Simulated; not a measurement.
**SiH5 (doublet): one geometry, many settings at distance H1–H2 along a hydrogen transfer = 1.300 Å**

Aim: run SiH5 (doublet) at one geometry under a spread of methods and options, and see what each costs and gives.

The runs use an electronic-structure code, Gaussian basis; the settings change from run to run.

6 further runs of the same task are left out: 1 for a mislabelled method, 4 that didn't finish, 1 set aside as unsound or not needed.

## 1. The system

The geometry derives from fragments relaxed apart (PBE0/def2-TZVP) and kept rigid, so it is no stationary point. A hydrogen atom is moved between rigid fragments.

6 atoms, charge 0, spin multiplicity 2.

Atoms are counted from 1 here; the program's logs count them from 0.

Bond lengths: H2–Si3 1.532 Å, Si3–H4 1.486 Å, Si3–H5 1.486 Å, Si3–H6 1.486 Å. Angles: H2–Si3–H4 107.6°, H2–Si3–H5 107.6°, H2–Si3–H6 107.6°, H4–Si3–H5 111.3°, H4–Si3–H6 111.3°, H5–Si3–H6 111.3°.

## 2. MP2 on UHF/STO-3G

Contents of in.yaml:

```yaml
crystal:
  periodic: [false, false, false]
  atoms:
    - {symbol: H, position_ang: [-2.740287, 0.000000, -0.000002]}
    - {symbol: H, position_ang: [-1.440287, 0.000000, -0.000001]}
    - {symbol: Si, position_ang: [0.091713, 0.000000, 0.000000]}
    - {symbol: H, position_ang: [0.541687, -1.416253, 0.000001]}
    - {symbol: H, position_ang: [0.541687, 0.708126, -1.226511]}
    - {symbol: H, position_ang: [0.541686, 0.708127, 1.226511]}
basis:
  gaussian: {orbitals: STO-3G}
magnetization: {spin_polarized: true, initial_magnetization: 1}
correlation: {method: mp2, electrons: outside_noble_gas}
output: {forces: true}
```

Launch:

```
$ dft run in.yaml --threads 1 --pin off --events-out ev --progress --plain --max-ram 2393MiB
```

The log of the run:

```text
Functional definition: HF
  name "HF"
  cite "Fock, Z. Phys. 61, 126 (1930) doi:10.1007/BF01340294"
  parent pbe
  exchange = exact_x
  correlation = 0
154 factors; integrals over basis functions are off by at most 4.0e-5 eV
mean field evaluation 1: about -7845.3077 eV, gradient 8.3e0 eV
mean field evaluation 2: about -7845.3324 eV, gradient 8.2e0 eV
mean field evaluation 4: about -7846.5318 eV, gradient 1.4e0 eV
mean field evaluation 8: about -7846.5659 eV, gradient 4.6e-4 eV
mean field -7846.56587782 eV, -288.3559774163 hartree, gradient 3.1e-6 eV, S^2 0.764306; 0 other end points of the search recorded, 0 dependent functions left out
5 core orbitals not correlated: weight in the atoms' cores, before any rotation towards them, 1.000 or more for the frozen orbitals, at most 0.000 for the correlated occupied ones
reference -7846.56587782 eV, -288.3559774163 hartree; 5, 4 occupied and 4, 5 virtual orbitals, 154 factors
second order -1.28482623 eV of doubles, -0.00000000 eV of singles
the calculation of the forces begins
Total energy: -7847.85070405 eV, -288.4031939094 hartree
Atom 0 at    -2.740287     0.000000    -0.000002 Å, force    -0.774331     0.000000    -0.000000 eV/Å
Atom 1 at    -1.440287     0.000000    -0.000001 Å, force     1.967790    -0.000001     0.000001 eV/Å
Atom 2 at     0.091713     0.000000     0.000000 Å, force    -0.617272    -0.000004    -0.000000 eV/Å
Atom 3 at     0.541687    -1.416253     0.000001 Å, force    -0.192064     1.257457    -0.000001 eV/Å
Atom 4 at     0.541687     0.708126    -1.226511 Å, force    -0.192062    -0.628726     1.088986 eV/Å
Atom 5 at     0.541686     0.708127     1.226511 Å, force    -0.192061    -0.628727    -1.088986 eV/Å
Dipole moment:     0.036526    -0.000000     0.000000 e Å
```

Run time: 0.12 s. Hardware: 1 thread of Arm Neoverse V1, shared host.

From the report: ⟨S²⟩ of the determinant 0.764 (pure doublet: 0.75).

## 3. BCCD on ROHF/cc-pVDZ

Changes to in.yaml since step 2:

```diff
@@ -10,5 +10,4 @@
 basis:
-  gaussian: {orbitals: STO-3G}
-magnetization: {spin_polarized: true, initial_magnetization: 1}
-correlation: {method: mp2, electrons: outside_noble_gas}
-output: {forces: true}
+  gaussian: {orbitals: cc-pVDZ}
+magnetization: {spin_polarized: false, initial_magnetization: 1}
+correlation: {method: bccd, electrons: outside_noble_gas, diis_vectors: 2}
```

Same command.

The log of the run, shortened:

```text
Functional definition: HF
  name "HF"
  cite "Fock, Z. Phys. 61, 126 (1930) doi:10.1007/BF01340294"
  parent pbe
[...]
399 factors; integrals over basis functions are off by at most 1.2e-3 eV
[...]
mean field -7938.15085655 eV, -291.7216633063 hartree, gradient 2.0e-6 eV, S^2 0.750000; 0 other end points of the search recorded, 0 dependent functions left out
5 core orbitals not correlated: weight in the atoms' cores, before any rotation towards them, 1.000 or more for the frozen orbitals, at most 0.000 for the correlated occupied ones
reference -7938.15085655 eV, -291.7216633063 hartree; 5, 4 occupied and 33, 34 virtual orbitals, 399 factors
second order -3.33403316 eV of doubles, -0.03830112 eV of singles
cycle   1  -4.04185775 eV  change   -6.7e-1 eV  update   6.0e-2
[...]
cycle  12  -4.28094518 eV  change    2.1e-6 eV  update   5.2e-6
Total energy: -7942.43180173 eV, -291.8789851399 hartree
```

It took 0.9 s on 1 thread of Arm Neoverse V1, shared host.

From the report: correlation -4.2809 eV; largest double amplitude 0.04.

## 4. CASSCF(5,3)/6-31G*

Changes to in.yaml since step 3:

```diff
@@ -10,4 +10,5 @@
 basis:
-  gaussian: {orbitals: cc-pVDZ}
+  gaussian: {orbitals: "6-31G*", point_charges: [{charge: 0.50, position_ang: [3.577, 0.343, -0.596]}]}
 magnetization: {spin_polarized: false, initial_magnetization: 1}
-correlation: {method: bccd, electrons: outside_noble_gas, diis_vectors: 2}
+correlation: {active_space: {window: {electrons: 5, orbitals: 3}, states: [{multiplicity: 2, weights: [0.5, 0.5, 1]}]}}
+output: {forces: true}
```

Launched as before.

The log of the run, shortened:

```text
Functional definition: HF
  name "HF"
  cite "Fock, Z. Phys. 61, 126 (1930) doi:10.1007/BF01340294"
  parent pbe
[...]
564 factors; integrals over basis functions are off by at most 1.7e-7 eV
[...]
mean field -7937.58606513 eV, -291.7009076044 hartree, gradient 2.0e-6 eV, S^2 0.750000; 0 other end points of the search recorded, 0 dependent functions left out
reference -7937.58606513 eV, -291.7009076044 hartree; 10, 9 occupied and 19, 20 virtual orbitals, 564 factors
state -7936.53497154 eV, -291.6622806275 hartree
state -7928.90025861 eV, -291.3817101023 hartree
state -7928.28795044 eV, -291.3592081920 hartree
[...]
Total energy: -7930.50278276 eV, -291.4406017785 hartree
Atom 0 at    -2.740287     0.000000    -0.000002 Å, force     0.234952     0.003792    -0.006722 eV/Å
Atom 1 at    -1.440287     0.000000    -0.000001 Å, force    -3.167698    -0.085155     0.146934 eV/Å
Atom 2 at     0.091713     0.000000     0.000000 Å, force     0.811875     1.067693    -1.874253 eV/Å
Atom 3 at     0.541687    -1.416253     0.000001 Å, force     0.830025    -0.696697     0.558585 eV/Å
Atom 4 at     0.541687     0.708126    -1.226511 Å, force     0.445637    -0.181107     0.321808 eV/Å
Atom 5 at     0.541686     0.708127     1.226511 Å, force     0.834971    -0.127939     0.887512 eV/Å
Dipole moment:     0.843245    -0.092528     0.162228 e Å
```

Run time: 1.5 s. Hardware: 1 thread of Arm Neoverse V1, shared host.

From the report: 3 determinants; active occupations (of the averaged states) 1.75, 1.75, 1.50.

## 5. HF/STO-3G

Changes to in.yaml since step 4:

```diff
@@ -10,5 +10,5 @@
 basis:
-  gaussian: {orbitals: "6-31G*", point_charges: [{charge: 0.50, position_ang: [3.577, 0.343, -0.596]}]}
+  gaussian: {orbitals: STO-3G}
 magnetization: {spin_polarized: false, initial_magnetization: 1}
-correlation: {active_space: {window: {electrons: 5, orbitals: 3}, states: [{multiplicity: 2, weights: [0.5, 0.5, 1]}]}}
-output: {forces: true}
+hamiltonian: {xc: hf}
+output: {forces: true, orbitals: {seedname: orbitals}}
```

Launched as before.

The log of the run, shortened:

```text
Functional definition: HF
  name "HF"
  cite "Fock, Z. Phys. 61, 126 (1930) doi:10.1007/BF01340294"
  parent pbe
[...]
154 factors; integrals over basis functions are off by at most 4.0e-5 eV
[...]
mean field -7846.49174184 eV, -288.3532529694 hartree, gradient 2.1e-5 eV, S^2 0.750000; 0 other end points of the search recorded, 0 dependent functions left out
[...]
reference -7846.49174184 eV, -288.3532529694 hartree; 10, 9 occupied and 4, 5 virtual orbitals, 154 factors
Total energy: -7846.49174184 eV, -288.3532529694 hartree
Atom 0 at    -2.740287     0.000000    -0.000002 Å, force    -1.095326     0.000000    -0.000001 eV/Å
Atom 1 at    -1.440287     0.000000    -0.000001 Å, force     2.935027    -0.000001     0.000002 eV/Å
Atom 2 at     0.091713     0.000000     0.000000 Å, force    -0.889968    -0.000004    -0.000001 eV/Å
Atom 3 at     0.541687    -1.416253     0.000001 Å, force    -0.316580     1.705423    -0.000001 eV/Å
Atom 4 at     0.541687     0.708126    -1.226511 Å, force    -0.316578    -0.852709     1.476936 eV/Å
Atom 5 at     0.541686     0.708127     1.226511 Å, force    -0.316576    -0.852710    -1.476936 eV/Å
Dipole moment:     0.032171    -0.000000     0.000000 e Å
```

It took 0.09 s on 1 thread of Arm Neoverse V1, shared host.

## 6. CCSD(T) on UHF/6-31++G**

Changes to in.yaml since step 5:

```diff
@@ -10,5 +10,5 @@
 basis:
-  gaussian: {orbitals: STO-3G}
-magnetization: {spin_polarized: false, initial_magnetization: 1}
-hamiltonian: {xc: hf}
-output: {forces: true, orbitals: {seedname: orbitals}}
+  gaussian: {orbitals: "6-31++G**"}
+magnetization: {spin_polarized: true, initial_magnetization: 1}
+correlation: {method: ccsd_t, electrons: outside_noble_gas, diis_vectors: 4}
+scf: {lower_state_search: full}
```

Launched as before.

The log of the run, shortened:

```text
Functional definition: HF
  name "HF"
  cite "Fock, Z. Phys. 61, 126 (1930) doi:10.1007/BF01340294"
  parent pbe
[...]
475 factors; integrals over basis functions are off by at most 1.7e-3 eV
[...]
mean field -7937.91568068 eV, -291.7130207527 hartree, gradient 3.0e-6 eV, S^2 0.761411; 2 other end points of the search recorded, 0 dependent functions left out
5 core orbitals not correlated: weight in the atoms' cores, before any rotation towards them, 1.000 or more for the frozen orbitals, at most 0.000 for the correlated occupied ones
reference -7937.91568068 eV, -291.7130207527 hartree; 5, 4 occupied and 43, 44 virtual orbitals, 475 factors
second order -3.07916971 eV of doubles, -0.00000000 eV of singles
cycle   1  -3.62741372 eV  change   -5.5e-1 eV  update   5.4e-2
[...]
cycle  11  -3.85326836 eV  change    5.7e-7 eV  update   3.1e-6
perturbative correction -0.06778786 eV, -0.0024911581 hartree
Total energy: -7941.83673690 eV, -291.8571169109 hartree
```

Wall time 1.3 s (1 thread of Arm Neoverse V1, shared host).

From the report: ⟨S²⟩ of the determinant 0.761 (pure doublet: 0.75); correlation -3.9211 eV; T1 0.013; largest double amplitude 0.03.

## 7. CCSD on ROHF/cc-pVDZ

Changes to in.yaml since step 6:

```diff
@@ -10,5 +10,6 @@
 basis:
-  gaussian: {orbitals: "6-31++G**"}
-magnetization: {spin_polarized: true, initial_magnetization: 1}
-correlation: {method: ccsd_t, electrons: outside_noble_gas, diis_vectors: 4}
-scf: {lower_state_search: full}
+  gaussian: {orbitals: cc-pVDZ}
+magnetization: {spin_polarized: false, initial_magnetization: 1}
+correlation: {method: ccsd, electrons: all}
+scf: {lower_state_search: off}
+output: {forces: true}
```

The command is unchanged.

The log of the run, shortened:

```text
Functional definition: HF
  name "HF"
  cite "Fock, Z. Phys. 61, 126 (1930) doi:10.1007/BF01340294"
  parent pbe
[...]
399 factors; integrals over basis functions are off by at most 1.2e-3 eV
[...]
mean field -7938.15085655 eV, -291.7216633063 hartree, gradient 2.0e-6 eV, S^2 0.750000; 0 other end points of the search recorded, 0 dependent functions left out
reference -7938.15085655 eV, -291.7216633063 hartree; 10, 9 occupied and 33, 34 virtual orbitals, 399 factors
second order -3.53322400 eV of doubles, -0.03831093 eV of singles
cycle   1  -4.21546502 eV  change   -6.4e-1 eV  update   5.9e-2
[...]
cycle  10  -4.47156514 eV  change   -5.0e-6 eV  update   5.9e-6
[...]
Total energy: -7942.62242169 eV, -291.8859902943 hartree
Atom 0 at    -2.740287     0.000000    -0.000002 Å, force    -0.353691     0.000000    -0.000000 eV/Å
Atom 1 at    -1.440287     0.000000    -0.000001 Å, force     0.128288    -0.000001     0.000000 eV/Å
Atom 2 at     0.091713     0.000000     0.000000 Å, force    -0.115704    -0.000003    -0.000000 eV/Å
Atom 3 at     0.541687    -1.416253     0.000001 Å, force     0.113701    -0.022222     0.000000 eV/Å
Atom 4 at     0.541687     0.708126    -1.226511 Å, force     0.113703     0.011113    -0.019248 eV/Å
Atom 5 at     0.541686     0.708127     1.226511 Å, force     0.113703     0.011113     0.019248 eV/Å
Dipole moment:     0.130305     0.000000     0.000000 e Å
Checks for a lower state left out: starts, cluster_reference, orbital_swaps, neighbouring_geometries, increment
```

It took 3.7 s on 1 thread of Arm Neoverse V1, shared host.

From the report: correlation -4.4716 eV; T1 0.015; largest double amplitude 0.04.

## 8. NEVPT2(9,6)/cc-pVDZ

Changes to in.yaml since step 7:

```diff
@@ -10,6 +10,5 @@
 basis:
-  gaussian: {orbitals: cc-pVDZ}
+  gaussian: {orbitals: cc-pVDZ, point_charges: [{charge: 0.50, position_ang: [4.252, -0.618, 0.663]}]}
 magnetization: {spin_polarized: false, initial_magnetization: 1}
-correlation: {method: ccsd, electrons: all}
-scf: {lower_state_search: off}
+correlation: {method: sc_nevpt2, electrons: valence, active_space: {window: {electrons: 9, orbitals: 6}, states: [{multiplicity: 2, weights: [0.5, 0.5, 0.5, 0.5]}], root: 1}}
 output: {forces: true}
```

Same command.

The log of the run, shortened:

```text
Functional definition: HF
  name "HF"
  cite "Fock, Z. Phys. 61, 126 (1930) doi:10.1007/BF01340294"
  parent pbe
[...]
795 factors; integrals over basis functions are off by at most 2.0e-7 eV
[...]
mean field -7938.13099834 eV, -291.7209335306 hartree, gradient 2.5e-6 eV, S^2 0.750000; 0 other end points of the search recorded, 0 dependent functions left out
reference -7938.13099834 eV, -291.7209335306 hartree; 10, 9 occupied and 33, 34 virtual orbitals, 795 factors
state -7938.01551707 eV, -291.7166896723 hartree
state -7931.73971902 eV, -291.4860583478 hartree
state -7929.74241523 eV, -291.4126587872 hartree
state -7929.60048787 eV, -291.4074430531 hartree
state -7938.01551707 eV, -291.7166896723 hartree; corrected -7941.10212034 eV, -291.8301202500 hartree
state -7931.73971902 eV, -291.4860583478 hartree; corrected -7934.84186917 eV, -291.6000602631 hartree
state -7929.74241523 eV, -291.4126587872 hartree; corrected -7933.40637197 eV, -291.5473067140 hartree
state -7929.60048787 eV, -291.4074430531 hartree; corrected -7933.10222308 eV, -291.5361294482 hartree
[...]
WARN: the results are in doubt because close orbitals or states may skew the forces
Total energy: -7934.84186917 eV, -291.6000602631 hartree
Atom 0 at    -2.740287     0.000000    -0.000002 Å, force     1.471988     0.000554     0.001639 eV/Å
Atom 1 at    -1.440287     0.000000    -0.000001 Å, force    -6.740704     0.049341    -0.035811 eV/Å
Atom 2 at     0.091713     0.000000     0.000000 Å, force     8.088880    -0.140086    -0.049870 eV/Å
Atom 3 at     0.541687    -1.416253     0.000001 Å, force    -0.894240    -0.186258     0.041919 eV/Å
Atom 4 at     0.541687     0.708126    -1.226511 Å, force    -0.910977     0.122620    -0.155052 eV/Å
Atom 5 at     0.541686     0.708127     1.226511 Å, force    -0.877497     0.121076     0.234398 eV/Å
Dipole moment:    -0.596521     0.025107    -0.012955 e Å
In doubt: close orbitals or states may skew the forces
```

It took 2.7 s on 1 thread of Arm Neoverse V1, shared host.

From the report: 90 determinants; active occupations (of the averaged states) 2.00, 2.00, 1.75, 1.72, 1.22, 0.31. Mind the lines of doubt at the end of the log.

## 9. CCSDT(Q)/B/6-31G

Contents of in.yaml:

```yaml
crystal:
  periodic: [false, false, false]
  atoms:
    - {symbol: H, position_ang: [-2.740287, 0.000000, -0.000002]}
    - {symbol: H, position_ang: [-1.440287, 0.000000, -0.000001]}
    - {symbol: Si, position_ang: [0.091713, 0.000000, 0.000000]}
    - {symbol: H, position_ang: [0.541687, -1.416253, 0.000001]}
    - {symbol: H, position_ang: [0.541687, 0.708126, -1.226511]}
    - {symbol: H, position_ang: [0.541686, 0.708127, 1.226511]}
basis:
  gaussian: {orbitals: 6-31G}
magnetization: {spin_polarized: false, initial_magnetization: 1}
hamiltonian: {xc: {name: PBE0}}
correlation: {method: ccsdt_q_b, electrons: outside_noble_gas}
scf: {omitted_lower_state_checks: [cluster_reference]}
output: {forces: true}
```

The command is unchanged.

The log of the run, shortened:

```text
Functional definition: PBE0
  name "PBE0"
  cite "Adamo & Barone, J. Chem. Phys. 110, 6158 (1999) doi:10.1063/1.478522"
  cite "Perdew, Burke & Ernzerhof, Phys. Rev. Lett. 77, 3865 (1996) doi:10.1103/PhysRevLett.77.3865"
  parent pbe
[...]
506 factors; integrals over basis functions are off by at most 4.8e-8 eV
[...]
mean field -7950.84524191 eV, -292.1881733638 hartree, gradient 1.1e-6 eV, S^2 0.750000; 0 other end points of the search recorded, 0 dependent functions left out
5 core orbitals not correlated: weight in the atoms' cores, before any rotation towards them, 1.000 or more for the frozen orbitals, at most 0.000 for the correlated occupied ones
reference -7936.09339408 eV, -291.6460529552 hartree; 5, 4 occupied and 13, 14 virtual orbitals, 506 factors
second order -1.82786318 eV of doubles, -0.17710754 eV of singles
cycle   1  -2.44250696 eV  change   -4.4e-1 eV  update   5.4e-2
[...]
cycle  14  -2.68331268 eV  change    5.3e-7 eV  update   2.5e-7
perturbative correction -0.00082907 eV, -0.0000304679 hartree
[...]
Total energy: -7938.77753583 eV, -291.7446933452 hartree
Atom 0 at    -2.740287     0.000000    -0.000002 Å, force    -0.513842     0.000000    -0.000000 eV/Å
Atom 1 at    -1.440287     0.000000    -0.000001 Å, force    -0.182591    -0.000001    -0.000000 eV/Å
Atom 2 at     0.091713     0.000000     0.000000 Å, force    -0.068060    -0.000003    -0.000000 eV/Å
Atom 3 at     0.541687    -1.416253     0.000001 Å, force     0.254830    -0.472663     0.000000 eV/Å
Atom 4 at     0.541687     0.708126    -1.226511 Å, force     0.254832     0.236333    -0.409341 eV/Å
Atom 5 at     0.541686     0.708127     1.226511 Å, force     0.254831     0.236333     0.409341 eV/Å
Dipole moment:     0.108517     0.000000     0.000000 e Å
Checks for a lower state left out: cluster_reference
```

It took 13 s on 1 thread of Arm Neoverse V1, shared host.

From the report: correlation -2.6841 eV; T1 0.020; largest double amplitude 0.05. The orbitals are Kohn-Sham ones, so correlation energy and T1 don't compare with those on Hartree-Fock orbitals.

## 10. The runs in one table

Where basis and cores are those of an earlier UCCSDT(Q)/cc-pVDZ run (-7942.5320 eV), and the state is the same kind, the miss against it is given. † marks a result that the program doubts.

```tsv
level	correlated	functions	energy (eV)	from UCCSDT(Q) (meV)	time
MP2 on UHF/STO-3G	outside noble gas	14	-7847.8507		0.12 s
BCCD on ROHF/cc-pVDZ	outside noble gas	43	-7942.4318	100.2	0.9 s
CASSCF(5,3)/6-31G* (mean of several states, beside a point charge)		29	-7930.5028		1.5 s
HF/STO-3G		14	-7846.4917		0.09 s
CCSD(T) on UHF/6-31++G**	outside noble gas	53	-7941.8367		1.3 s
CCSD on ROHF/cc-pVDZ	all	43	-7942.6224		3.7 s
NEVPT2(9,6)/cc-pVDZ (excited root 1 of an average, beside a point charge) †	valence	43	-7934.8419		2.7 s
CCSDT(Q)/B/6-31G (on PBE0 orbitals)	outside noble gas	23	-7938.7775		13 s
```

## 11. Outcome

```
quantity                                      value
    runs                                          8
quickest                          HF/STO-3G, 0.09 s
 slowest  CCSDT(Q)/B/6-31G (on PBE0 orbitals), 13 s
```

In words: Total energies in different bases, with other cores or another treatment of relativity can't be set against each other. CCSDT(Q)/B/6-31G (on PBE0 orbitals) took 145 times as long as HF/STO-3G; the jobs differ in more than the method.
